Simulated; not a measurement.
A surface is cut from this relaxed crystal of BeBr₂:

```xyz
6
Lattice="-2.9196 5.4207 2.7569 2.9196 -5.4207 2.7569 2.9196 5.4207 -2.7569" Properties=species:S:1:pos:R:3 pbc="T T T"
Be    0.0000    0.0000    1.3785
Be    0.0000    0.0000    4.1354
Br    1.1952    1.1976    0.0000
Br    1.7244    4.2231    2.7569
Br    1.1952   -1.1976    2.7569
Br    1.7244    6.6182    0.0000
```

Miller indices refer to the conventional cell of Ibam (No. 72), a = 5.839 Å, b = 10.841 Å, c = 5.514 Å, α = 90.00°, β = 90.00°, γ = 90.00°. The bulk's gap is 5.16 eV.

The (010) slab of 7 planes, 10.8 Å thick with 15 Å of vacuum as cut; outer planes Be (top) and Be (bottom).

Theory: DFT PBEsol, scalar-relativistic, plane waves, PAW. Plane waves to 420 eV, a k mesh through Γ of 5×5×1 on the computed 14-atom cell and Gaussian smearing (0.05 eV); no spin polarisation. The cell repeats along c with a dipole correction in the vacuum.

The slab isn't stoichiometric (Be3Br4), so its surface energy depends on the chemical potentials; it is given with the excess atoms taken from the element's standard state, a limit at which the compound may itself be unstable, so the figure can be too low.

With the atoms at the bulk's places:

* Surface energy with the excess atoms taken from the elements: 2.41 J/m²
* Gap of the slab on the mesh: 0.21 eV

(1) What changes when all atoms relax within this surface cell and its symmetry?

An odd mesh misses points on the zone edge, so a gap read on it can be too wide. Each cell of BeBr2 holds chains, and where no dispersion correction was added their binding is poorly described. Gaps are read on the k points sampled, so a band crossing between them can be missed.

Results:

(1) The energy falls by 0.029 J/m² a face, and the largest move is 0.16 Å.

* Surface energy with the excess atoms taken from the elements: 2.38 J/m²
* Gap of the slab on the mesh: 0.28 eV

```csv
plane (bottom to top),atoms,"spacing to next, bulk (Å)",relaxed (Å),change (%)
1,Be2,1.198,1.336,+11.6
2,Br2,3.026,3.048,+0.7
3,Br2,1.198,1.199,+0.1
4,Be2,1.198,1.199,+0.1
5,Br2,3.026,3.048,+0.7
6,Br2,1.198,1.336,+11.6
7,Be2,,,
```

Timing: 5 of the runs behind this (inputs of 2 to 14 atoms) needed 5.5 s to 3.8 min of wall time each (median 15 s), on 1 to 2 threads of Intel Xeon Platinum 8488C (Sapphire Rapids), where recorded. Among them: PBEsol cell relaxation (6 atoms), 15 s on one thread; PBEsol single point (14 atoms), 55 s on one thread; PBEsol relaxation (14 atoms), 3.8 min on one thread. Launch command of the longest: `dft run input.yaml --threads 1 --pin off --max-ram 3072MiB --backend cpu --events-out ev --progress --plain --runs-dir out`. The times give a sense of scale, and aren't a controlled comparison. Some hosts were shared, so the times are rough. The program was a development build.
